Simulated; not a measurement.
# SiP2H (doublet): correlated methods under varied settings, part 2 of 2

Gaussian basis; the settings change from run to run. Earlier steps stand in the parts before.

## (6) BCCD on UHF/cc-pVDZ

in.yaml

```yaml
crystal:
  periodic: [false, false, false]
  atoms:
    - {symbol: P, position_ang: [-0.000006, -0.410564, 1.546288]}
    - {symbol: Si, position_ang: [0.000029, -0.286152, -0.549294]}
    - {symbol: P, position_ang: [-0.000008, -0.321661, -2.561269]}
    - {symbol: H, position_ang: [-0.000015, 1.018377, 1.564274]}
basis:
  gaussian: {orbitals: cc-pVDZ, point_charges: [{charge: -0.50, position_ang: [2.653, 0.390, -0.545]}]}
magnetization: {spin_polarized: true, initial_magnetization: 1}
hamiltonian: {pseudopotentials: {relativity: scalar}}
correlation: {method: bccd, electrons: outside_noble_gas, diis_vectors: 1}
```

Command:

```sh
> dft run in.yaml --threads 1 --pin off --events-out ev --progress --plain --max-ram 2393MiB
```

Log:

```text
Functional definition: HF
  name "HF"
  cite "Fock, Z. Phys. 61, 126 (1930) doi:10.1007/BF01340294"
  parent pbe
  exchange = exact_x
  correlation = 0
614 factors; integrals over basis functions are off by at most 1.3e-3 eV
mean field evaluation 1: about -26473.0922 eV, gradient 1.1e1 eV
mean field evaluation 2: about -26473.1198 eV, gradient 1.1e1 eV
mean field evaluation 4: about -26474.6992 eV, gradient 2.5e0 eV
mean field evaluation 8: about -26474.9843 eV, gradient 4.5e-1 eV
mean field evaluation 16: about -26475.0515 eV, gradient 6.0e-2 eV
mean field evaluation 32: about -26474.2785 eV, gradient 2.4e-1 eV
mean field evaluation 64: about -26474.9837 eV, gradient 5.0e-1 eV
mean field evaluation 96: about -26473.7841 eV, gradient 5.6e0 eV
mean field evaluation 128: about -26474.8207 eV, gradient 8.0e-1 eV
mean field evaluation 160: about -26472.5601 eV, gradient 4.5e-2 eV
mean field evaluation 192: about -26474.2260 eV, gradient 1.9e-2 eV
mean field evaluation 224: about -26472.3763 eV, gradient 2.0e0 eV
mean field evaluation 256: about -26474.2770 eV, gradient 1.5e0 eV
mean field evaluation 288: about -26472.2301 eV, gradient 1.4e-1 eV
mean field evaluation 320: about -26471.0344 eV, gradient 1.4e0 eV
mean field evaluation 352: about -26472.2975 eV, gradient 4.9e-2 eV
mean field evaluation 384: about -26471.7857 eV, gradient 3.6e-1 eV
mean field evaluation 416: about -26469.7899 eV, gradient 9.9e0 eV
mean field evaluation 448: about -26474.2828 eV, gradient 5.1e-3 eV
mean field -26475.05183449 eV, -972.9402094827 hartree, gradient 4.0e-6 eV, S^2 1.288737; 15 other end points of the search recorded, 0 dependent functions left out
determinant -26475.05183449 eV, -972.9402094827 hartree, with singles and doubles -26484.00499553 eV, -973.2692320825 hartree
determinant -26474.28671445 eV, -972.9120918398 hartree, with singles and doubles -26483.58243161 eV, -973.2537031449 hartree
determinant -26474.28279077 eV, -972.9119476473 hartree, with singles and doubles -26483.70097421 eV, -973.2580595049 hartree
determinant -26474.22599667 eV, -972.9098605027 hartree, with singles and doubles -26483.11892173 eV, -973.2366694709 hartree
determinant -26472.55920070 eV, -972.8486068808 hartree, with singles and doubles -26482.18314390 eV, -973.2022802700 hartree
determinant -26472.29219770 eV, -972.8387947012 hartree, with singles and doubles -26481.49871059 eV, -973.1771278097 hartree
determinant -26472.23242303 eV, -972.8365980228 hartree, with singles and doubles -26480.44140435 eV, -973.1382725221 hartree
determinant -26475.05183449 eV, -972.9402094827 hartree, with singles and doubles -26484.01541046 eV, -973.2696148240 hartree
determinant -26474.28671445 eV, -972.9120918398 hartree, with singles and doubles -26483.76604016 eV, -973.2604506345 hartree
determinant -26474.28279077 eV, -972.9119476473 hartree, with singles and doubles -26483.82795855 eV, -973.2627260935 hartree
15 core orbitals not correlated: weight in the atoms' cores, before any rotation towards them, 1.000 or more for the frozen orbitals, at most 0.000 for the correlated occupied ones
reference -26475.05183449 eV, -972.9402094827 hartree; 8, 7 occupied and 36, 37 virtual orbitals, 614 factors
second order -7.52089730 eV of doubles, -0.00000000 eV of singles
cycle   1  -8.91942382 eV  change    4.4e-2 eV  update   3.6e-2
cycle   2  -8.94240400 eV  change   -2.3e-2 eV  update   1.5e-2
cycle   3  -8.92720514 eV  change    1.5e-2 eV  update   1.1e-2
cycle   4  -8.92982552 eV  change   -2.6e-3 eV  update   8.5e-3
cycle   5  -8.92231159 eV  change    7.5e-3 eV  update   5.9e-3
cycle   6  -8.92556972 eV  change   -3.3e-3 eV  update   3.9e-3
cycle   7  -8.92383064 eV  change    1.7e-3 eV  update   2.9e-3
cycle   8  -8.92455761 eV  change   -7.3e-4 eV  update   2.4e-3
cycle   9  -8.92365928 eV  change    9.0e-4 eV  update   2.0e-3
cycle  10  -8.92404924 eV  change   -3.9e-4 eV  update   1.5e-3
cycle  11  -8.92340759 eV  change    6.4e-4 eV  update   1.1e-3
cycle  12  -8.92354355 eV  change   -1.4e-4 eV  update   8.6e-4
cycle  13  -8.92336150 eV  change    1.8e-4 eV  update   7.2e-4
cycle  14  -8.92332976 eV  change    3.2e-5 eV  update   6.2e-4
cycle  15  -8.92317690 eV  change    1.5e-4 eV  update   4.8e-4
cycle  16  -8.92317997 eV  change   -3.1e-6 eV  update   3.9e-4
cycle  17  -8.92314551 eV  change    3.4e-5 eV  update   3.3e-4
cycle  18  -8.92312034 eV  change    2.5e-5 eV  update   2.9e-4
cycle  19  -8.92308863 eV  change    3.2e-5 eV  update   2.5e-4
cycle  20  -8.92306155 eV  change    2.7e-5 eV  update   2.1e-4
cycle  21  -8.92305906 eV  change    2.5e-6 eV  update   1.7e-4
cycle  22  -8.92304659 eV  change    1.2e-5 eV  update   1.5e-4
cycle  23  -8.92304260 eV  change    4.0e-6 eV  update   1.3e-4
cycle  24  -8.92302422 eV  change    1.8e-5 eV  update   1.2e-4
cycle  25  -8.92302717 eV  change   -2.9e-6 eV  update   9.3e-5
cycle  26  -8.92301882 eV  change    8.3e-6 eV  update   8.2e-5
cycle  27  -8.92302039 eV  change   -1.6e-6 eV  update   7.2e-5
cycle  28  -8.92301307 eV  change    7.3e-6 eV  update   6.6e-5
cycle  29  -8.92301567 eV  change   -2.6e-6 eV  update   5.5e-5
cycle  30  -8.92300942 eV  change    6.3e-6 eV  update   4.7e-5
cycle  31  -8.92301200 eV  change   -2.6e-6 eV  update   4.0e-5
cycle  32  -8.92300927 eV  change    2.7e-6 eV  update   3.6e-5
cycle  33  -8.92301081 eV  change   -1.5e-6 eV  update   3.2e-5
cycle  34  -8.92300685 eV  change    4.0e-6 eV  update   2.8e-5
cycle  35  -8.92300948 eV  change   -2.6e-6 eV  update   2.3e-5
cycle  36  -8.92300758 eV  change    1.9e-6 eV  update   2.0e-5
cycle  37  -8.92300838 eV  change   -8.0e-7 eV  update   1.8e-5
WARN: the results are in doubt because among natural orbitals full CI differs from the method by -0.090 eV
Total energy: -26483.97484287 eV, -973.2681239925 hartree
Relativity: scalar
In doubt: among natural orbitals full CI differs from the method by -0.090 eV
```

It took 32 s on 1 thread of Arm Neoverse V1, shared host.

From the report: ⟨S²⟩ of the determinant 1.289 (pure doublet: 0.75); correlation -8.9230 eV; largest double amplitude 0.10. The determinant is far from a pure spin state, so its energy mixes those of several spin states (harmless only where they are near-degenerate, as at dissociation). Mind the lines of doubt at the end of the log.

## (7) CCSD on ROHF/cc-pVDZ

in.yaml

```yaml
crystal:
  periodic: [false, false, false]
  atoms:
    - {symbol: P, position_ang: [-0.000006, -0.410564, 1.546288]}
    - {symbol: Si, position_ang: [0.000029, -0.286152, -0.549294]}
    - {symbol: P, position_ang: [-0.000008, -0.321661, -2.561269]}
    - {symbol: H, position_ang: [-0.000015, 1.018377, 1.564274]}
basis:
  gaussian: {orbitals: cc-pVDZ}
magnetization: {spin_polarized: false, initial_magnetization: 1}
hamiltonian: {pseudopotentials: {relativity: scalar}}
correlation: {method: ccsd, electrons: outside_noble_gas}
accuracy: high
```

Launched as before.

Log:

```text
Functional definition: HF
  name "HF"
  cite "Fock, Z. Phys. 61, 126 (1930) doi:10.1007/BF01340294"
  parent pbe
  exchange = exact_x
  correlation = 0
1220 factors; integrals over basis functions are off by at most 3.6e-9 eV
mean field evaluation 1: about -26472.9918 eV, gradient 1.3e1 eV
mean field evaluation 2: about -26473.0224 eV, gradient 1.3e1 eV
mean field evaluation 4: about -26474.0498 eV, gradient 2.7e0 eV
mean field evaluation 8: about -26474.3317 eV, gradient 1.1e0 eV
mean field evaluation 16: about -26474.3715 eV, gradient 5.1e-4 eV
mean field evaluation 32: about -26474.3640 eV, gradient 3.7e-1 eV
mean field evaluation 64: about -26473.9895 eV, gradient 1.0e0 eV
mean field evaluation 96: about -26469.9739 eV, gradient 2.2e1 eV
mean field evaluation 128: about -26471.6012 eV, gradient 2.0e0 eV
mean field evaluation 160: about -26469.3477 eV, gradient 1.3e-1 eV
mean field evaluation 192: about -26469.6841 eV, gradient 2.2e-2 eV
mean field evaluation 224: about -26472.5905 eV, gradient 1.1e1 eV
mean field evaluation 256: about -26470.8025 eV, gradient 7.1e-1 eV
mean field -26474.37146140 eV, -972.9152062331 hartree, gradient 3.5e-8 eV, S^2 0.750000; 9 other end points of the search recorded, 0 dependent functions left out
mean field evaluation 288: about -26474.4230 eV, gradient 2.5e0 eV
mean field evaluation 320: about -26474.8029 eV, gradient 1.4e-5 eV
mean field evaluation 352: about -26474.1215 eV, gradient 1.3e0 eV
mean field evaluation 384: about -26474.8008 eV, gradient 2.0e-1 eV
mean field evaluation 416: about -26474.7380 eV, gradient 1.4e0 eV
mean field evaluation 448: about -26474.7943 eV, gradient 2.5e-1 eV
determinant -26474.37146140 eV, -972.9152062331 hartree, with singles and doubles -26483.72496674 eV, -973.2589412142 hartree
determinant -26473.98803648 eV, -972.9011156269 hartree, with singles and doubles -26483.71130969 eV, -973.2584393268 hartree
determinant -26473.98771962 eV, -972.9011039825 hartree, with singles and doubles -26483.71787434 eV, -973.2586805732 hartree
determinant -26473.88224883 eV, -972.8972280026 hartree, with singles and doubles -26482.91316913 eV, -973.2291082023 hartree
determinant -26474.37146140 eV, -972.9152062331 hartree, with singles and doubles -26483.74929881 eV, -973.2598354012 hartree
determinant -26473.98803648 eV, -972.9011156269 hartree, with singles and doubles -26483.72659398 eV, -973.2590010140 hartree
determinant -26473.98771962 eV, -972.9011039825 hartree, with singles and doubles -26483.73009088 eV, -973.2591295230 hartree
unrestricted determinant -26474.80294071 eV, -972.9310628052 hartree, S^2 1.3593
15 core orbitals not correlated: weight in the atoms' cores, before any rotation towards them, 1.000 or more for the frozen orbitals, at most 0.000 for the correlated occupied ones
reference -26474.37146140 eV, -972.9152062331 hartree; 8, 7 occupied and 36, 37 virtual orbitals, 1220 factors
second order -8.16109281 eV of doubles, -0.06505723 eV of singles
cycle   1  -9.37783597 eV  change    1.4e-6 eV  update   1.6e-6
cycle   2  -9.37783549 eV  change    4.9e-7 eV  update   1.0e-6
cycle   3  -9.37783561 eV  change   -1.2e-7 eV  update   5.2e-7
cycle   4  -9.37783579 eV  change   -1.9e-7 eV  update   1.7e-7
cycle   5  -9.37783582 eV  change   -2.9e-8 eV  update   9.1e-8
cycle   6  -9.37783582 eV  change    6.6e-9 eV  update   5.5e-8
cycle   7  -9.37783582 eV  change  -7.6e-10 eV  update   1.2e-7
cycle   8  -9.37783582 eV  change   -5.6e-9 eV  update   4.2e-8
cycle   9  -9.37783582 eV  change    3.8e-9 eV  update   1.7e-8
cycle  10  -9.37783582 eV  change    1.6e-9 eV  update   8.8e-9
cycle  11  -9.37783582 eV  change    1.4e-9 eV  update   4.7e-9
cycle  12  -9.37783582 eV  change  -1.7e-10 eV  update   2.8e-9
cycle  13  -9.37783582 eV  change   3.4e-10 eV  update   1.7e-9
cycle  14  -9.37783582 eV  change   6.1e-10 eV  update   1.2e-9
Total energy: -26483.74929722 eV, -973.2598353428 hartree
Relativity: scalar
```

It took 27 s on 1 thread of Arm Neoverse V1, shared host.

From the report: correlation -9.3778 eV; T1 0.062; largest double amplitude 0.12.

## (8) HF/cc-pVDZ

in.yaml, as its differences from that of step 7:

```diff
@@ -10,4 +10,3 @@
 magnetization: {spin_polarized: false, initial_magnetization: 1}
-hamiltonian: {pseudopotentials: {relativity: scalar}}
-correlation: {method: ccsd, electrons: outside_noble_gas}
-accuracy: high
+hamiltonian: {xc: hf}
+output: {forces: true, orbitals: {seedname: orbitals}}
```

Launched as before.

Log:

```text
Functional definition: HF
  name "HF"
  cite "Fock, Z. Phys. 61, 126 (1930) doi:10.1007/BF01340294"
  parent pbe
  exchange = exact_x
  correlation = 0
614 factors; integrals over basis functions are off by at most 1.3e-3 eV
mean field evaluation 1: about -26418.5413 eV, gradient 1.3e1 eV
mean field evaluation 2: about -26418.5702 eV, gradient 1.3e1 eV
mean field evaluation 4: about -26419.6031 eV, gradient 2.7e0 eV
mean field evaluation 8: about -26419.9211 eV, gradient 3.9e-1 eV
mean field evaluation 16: about -26373.0278 eV, gradient 5.5e1 eV
mean field evaluation 32: about -26419.9078 eV, gradient 3.1e-1 eV
mean field evaluation 64: about -26419.9213 eV, gradient 1.1e-1 eV
mean field evaluation 96: about -26417.3608 eV, gradient 2.3e0 eV
mean field evaluation 128: about -26419.8441 eV, gradient 1.1e0 eV
mean field -26419.92320699 eV, -970.9142697896 hartree, gradient 1.7e-5 eV, S^2 0.750000; 2 other end points of the search recorded, 0 dependent functions left out
the calculation of the forces begins
reference -26419.92320699 eV, -970.9142697896 hartree; 23, 22 occupied and 36, 37 virtual orbitals, 614 factors
Total energy: -26419.92320699 eV, -970.9142697896 hartree
Atom 0 at    -0.000006    -0.410564     1.546288 Å, force     0.000036     0.178472    -0.717630 eV/Å
Atom 1 at     0.000029    -0.286152    -0.549294 Å, force    -0.000046    -0.163580     1.518667 eV/Å
Atom 2 at    -0.000008    -0.321661    -2.561269 Å, force     0.000010     0.024966    -0.891931 eV/Å
Atom 3 at    -0.000015     1.018377     1.564274 Å, force    -0.000000    -0.039858     0.090894 eV/Å
Dipole moment:     0.000011     0.130969     0.009558 e Å
```

Wall time 2.2 s (1 thread of Arm Neoverse V1, shared host).

## (9) CISD/def2-SVP

in.yaml, as its differences from that of step 8:

```diff
@@ -8,5 +8,4 @@
 basis:
-  gaussian: {orbitals: cc-pVDZ}
+  gaussian: {orbitals: def2-SVP}
 magnetization: {spin_polarized: false, initial_magnetization: 1}
-hamiltonian: {xc: hf}
-output: {forces: true, orbitals: {seedname: orbitals}}
+correlation: {active_space: {ras: {orbitals: [7, 1, 36], electrons: 15, max_holes: 2, max_particles: 2}, fixed_orbitals: true}}
```

Launched as before.

Log:

```text
Functional definition: HF
  name "HF"
  cite "Fock, Z. Phys. 61, 126 (1930) doi:10.1007/BF01340294"
  parent pbe
  exchange = exact_x
  correlation = 0
537 factors; integrals over basis functions are off by at most 1.3e-3 eV
mean field evaluation 1: about -26409.9974 eV, gradient 1.3e1 eV
mean field evaluation 2: about -26409.9991 eV, gradient 1.3e1 eV
mean field evaluation 4: about -26411.0379 eV, gradient 2.7e0 eV
mean field evaluation 8: about -26411.3470 eV, gradient 4.5e-1 eV
mean field evaluation 16: about -26411.0670 eV, gradient 1.8e0 eV
mean field evaluation 32: about -26410.8345 eV, gradient 8.7e-3 eV
mean field -26411.34915063 eV, -970.5991790302 hartree, gradient 2.4e-6 eV, S^2 0.750000; 8 other end points of the search recorded, 0 dependent functions left out
reference -26411.34915063 eV, -970.5991790302 hartree; 23, 22 occupied and 36, 37 virtual orbitals, 537 factors
state -26419.30242369 eV, -970.8914564242 hartree
Total energy: -26419.30242369 eV, -970.8914564242 hartree
```

It took 12 s on 1 thread of Arm Neoverse V1, shared host.

From the report: 164,852 determinants.

## (10) MP2 on ROHF/6-31G

in.yaml, as its differences from that of step 9:

```diff
@@ -8,4 +8,4 @@
 basis:
-  gaussian: {orbitals: def2-SVP}
+  gaussian: {orbitals: 6-31G}
 magnetization: {spin_polarized: false, initial_magnetization: 1}
-correlation: {active_space: {ras: {orbitals: [7, 1, 36], electrons: 15, max_holes: 2, max_particles: 2}, fixed_orbitals: true}}
+correlation: {method: mp2, electrons: outside_noble_gas}
```

Launched as before.

Log:

```text
Functional definition: HF
  name "HF"
  cite "Fock, Z. Phys. 61, 126 (1930) doi:10.1007/BF01340294"
  parent pbe
  exchange = exact_x
  correlation = 0
452 factors; integrals over basis functions are off by at most 2.5e-4 eV
mean field evaluation 1: about -26414.3779 eV, gradient 1.5e1 eV
mean field evaluation 2: about -26414.3833 eV, gradient 1.5e1 eV
mean field evaluation 4: about -26415.4949 eV, gradient 3.2e0 eV
mean field evaluation 8: about -26415.5954 eV, gradient 6.2e-1 eV
mean field evaluation 16: about -26415.7332 eV, gradient 3.1e-4 eV
mean field evaluation 32: about -26415.6047 eV, gradient 1.0e-4 eV
mean field evaluation 64: about -26414.1295 eV, gradient 5.2e0 eV
mean field -26415.73316621 eV, -970.7602886313 hartree, gradient 1.2e-6 eV, S^2 0.750000; 8 other end points of the search recorded, 0 dependent functions left out
unrestricted determinant -26416.47371581 eV, -970.7875033269 hartree, S^2 1.5625
15 core orbitals not correlated: weight in the atoms' cores, before any rotation towards them, 1.000 or more for the frozen orbitals, at most 0.000 for the correlated occupied ones
reference -26415.73316621 eV, -970.7602886313 hartree; 8, 7 occupied and 18, 19 virtual orbitals, 452 factors
second order -4.37479348 eV of doubles, -0.04090544 eV of singles
Total energy: -26420.14886514 eV, -970.9225625737 hartree
```

Wall time 1.6 s (1 thread of Arm Neoverse V1, shared host).

## (11) All runs side by side

 † marks a result that the program doubts.

```csv
level,correlated,functions,energy (eV),time
CCSD on ROHF/cc-pVDZ,outside noble gas,59,-26429.2913,29 s
BCCD on UHF/cc-pVDZ (beside a point charge) †,valence,59,-26429.3366,34 s
CCSD(T) on UHF/6-31G,outside noble gas,41,-26421.2700,10 s
MP2 on UHF/cc-pVDZ,outside noble gas,59,-26427.8279,2.3 s
"BCCD on UHF/cc-pVDZ (beside a point charge, relativity set) †",outside noble gas,59,-26483.9748,32 s
CCSD on ROHF/cc-pVDZ (relativity set),outside noble gas,59,-26483.7493,27 s
HF/cc-pVDZ,,59,-26419.9232,2.2 s
CISD/def2-SVP,valence,59,-26419.3024,12 s
MP2 on ROHF/6-31G,outside noble gas,41,-26420.1489,1.6 s
```

## (12) Results

The summary covers parts 1 to 2.

```
quantity                                                value
    runs                                                    9
quickest                             MP2 on ROHF/6-31G, 1.6 s
 slowest  BCCD on UHF/cc-pVDZ (beside a point charge) †, 34 s
```

**Reading.** Total energies in different bases, with other cores or another treatment of relativity can't be set against each other. BCCD on UHF/cc-pVDZ (beside a point charge) † took 21 times as long as MP2 on ROHF/6-31G; the jobs differ in more than the method.
